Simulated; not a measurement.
CdO:
```
CdO
1.0
    0.00000     2.34539     2.34539
    2.34539     0.00000     2.34539
    2.34539     2.34539     0.00000
Cd O
1 1
Direct
  0.00000   0.00000   0.00000
  0.50000   0.50000   0.50000
```

Relaxed with PBEsol. Special points in fractions of this cell's reciprocal vectors: Γ (0.000, 0.000, 0.000); X (0.500, 0.000, 0.500); U (0.625, 0.250, 0.625); K (0.375, 0.375, 0.750); L (0.500, 0.500, 0.500); W (0.500, 0.250, 0.750).

### Question
List the band energies nearest the Fermi level at these points for DFT-PBEsol with PAW potentials.

### Answer
In eV from the Fermi level; about four levels below and three above (degenerate sets whole), none deeper than 8.9 eV; … stands for higher levels left out; points with the same levels are listed once.

```csv
k,below,above
Γ,-1.46 -1.46 -1.46 -0.55,…
X,-5.68 -4.49 -2.44 -2.44,3.77 …
U,-5.98 -3.51 -2.98 -1.34,5.33 …
L,-6.14 -6.14 -3.88 -0.04 -0.04,4.24 …
W,-5.78 -3.11 -3.11 -1.96,5.92 …
```

Space group Fm-3m (rock salt). Symmetry was held in the PBEsol relaxation. The measured gap is 0.84 eV (lower of two indirect gaps; 0 K or low temperature; 100 K; as given in E. Menéndez-Proupin, G. Gutiérrez, E. Palmero et al., Physical Review B (2004), arXiv:cond-mat/0405700), which this level misses. Spin–orbit coupling is left out wherever it is not named.

Potentials: the earlier of the program's two PAW sets. The files were generated under PBE; for other functionals the program regenerates the frozen cores, and for LDA and PBEsol the local potential too.
